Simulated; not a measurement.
# B2H (quartet): trial inputs and their diagnosis at angle B2–B1–H3 = 161.6°

2 inputs are run for B2H (quartet) as typed; the log has to tell whether the result can be used and what must change.

Computed with an electronic-structure code, Gaussian basis. Level: the settings change from run to run.

9 further runs of the same task are left out: 1 for a mislabelled method, 6 that didn't finish, 2 set aside as unsound or not needed.

### 1 The system

The geometry derives from a PBE0/def2-TZVP stationary point (not a proven minimum). One angle is set to the value named; bond lengths are kept.

3 atoms, charge 0, spin multiplicity 4.

Atoms are counted from 1 here; the program's logs count them from 0.

Bond lengths: B1–B2 1.520 Å, B1–H3 1.178 Å. Angles: B2–B1–H3 161.6°.

### 2 Input 1

Input file in.yaml:

```yaml
crystal:
  periodic: [false, false, false]
  atoms:
    - {symbol: B, position_ang: [-0.143822, 0.000000, 0.112593]}
    - {symbol: B, position_ang: [0.099265, 0.000000, -1.388276]}
    - {symbol: H, position_ang: [0.044557, 0.000000, 1.275683]}
basis:
  gaussian: {orbitals: def2-mTZVP}
magnetization: {spin_polarized: false, initial_magnetization: 3}
correlation: {method: fic_mrcisd_q, electrons: all}
output: {forces: true}
```

Command:

```console
$ dft run in.yaml --threads 1 --pin off --events-out ev --progress --plain --max-ram 2393MiB
```

What it wrote:

```text
Error: this correlation method needs an active space: name one as the reference
```

It took 0.03 s on 1 thread of Arm Neoverse V1, shared host.

What is wrong: The run was refused. This method needs an active space and has none. Cure: add an active_space block.

### 3 Input 2

Input file in.yaml:

```yaml
crystal:
  periodic: [false, false, false]
  atoms:
    - {symbol: B, position_ang: [0.399265, 0.300000, -1.088276]}
    - {symbol: B, position_ang: [0.099265, 0.000000, -1.388276]}
    - {symbol: H, position_ang: [0.044557, 0.000000, 1.275683]}
basis:
  gaussian: {orbitals: 6-31G}
magnetization: {spin_polarized: false, initial_magnetization: 3}
correlation: {method: ccsdt_q_b, electrons: all, diis_vectors: 12}
accuracy: high
```

The command is unchanged.

What it wrote, shortened:

```text
Functional definition: HF
  name "HF"
  cite "Fock, Z. Phys. 61, 126 (1930) doi:10.1007/BF01340294"
  parent pbe
[...]
439 factors; integrals over basis functions are off by at most 2.4e-9 eV
[...]
mean field -1254.03974844 eV, -46.0851107364 hartree, gradient 2.7e-8 eV, S^2 3.750000; 14 other end points of the search recorded, 0 dependent functions left out
[...]
determinant -1254.03974844 eV, -46.0851107364 hartree, with singles and doubles -1256.13267538 eV, -46.1620243828 hartree
determinant -1254.02925194 eV, -46.0847249973 hartree, with singles and doubles -1256.14910506 eV, -46.1626281625 hartree
determinant -1254.01711910 eV, -46.0842791237 hartree, with singles and doubles -1256.08157458 eV, -46.1601464631 hartree
determinant -1253.03756921 eV, -46.0482813289 hartree, with singles and doubles -1255.29376256 eV, -46.1311949052 hartree
determinant -1254.03974844 eV, -46.0851107364 hartree, with singles and doubles -1256.14696519 eV, -46.1625495236 hartree
determinant -1254.02925194 eV, -46.0847249973 hartree, with singles and doubles -1256.14916484 eV, -46.1626303593 hartree
determinant -1254.01711910 eV, -46.0842791237 hartree, with singles and doubles -1256.09439083 eV, -46.1606174517 hartree
[...]
reference -1254.02925194 eV, -46.0847249973 hartree; 7, 4 occupied and 13, 16 virtual orbitals, 439 factors
second order -1.66260073 eV of doubles, -0.03745393 eV of singles
cycle   1  -1.98231539 eV  change   -2.8e-1 eV  update   4.4e-2
[...]
cycle  20  -2.15374672 eV  change   4.5e-11 eV  update  7.2e-10
perturbative correction -0.00202078 eV, -0.0000742622 hartree
Total energy: -1256.18501944 eV, -46.1639479917 hartree
```

Wall time 5.5 s (1 thread of Arm Neoverse V1, shared host).

**Diagnosis.** The run converged, which proves nothing about the input. One atom lies on top of another. The shortest distance is 0.52 Å, against 1.18 Å in the geometry of step 1. Its energy belongs to another geometry. Fix: restore its position.

### 4 Summary

| input | level | ended | cause | time |
| --- | --- | --- | --- | --- |
| 1 | 'fic_mrcisd_q'/def2-mTZVP | refused | this method needs an active space and has none | 0.03 s |
| 2 | CCSDT(Q)/B on ROHF/6-31G | converged | one atom lies on top of another | 5.5 s |

1 refused, 1 converged. The input that converges on a wrong geometry or spin is the dangerous one: no error points at it, so geometry and ⟨S²⟩ have to be checked.
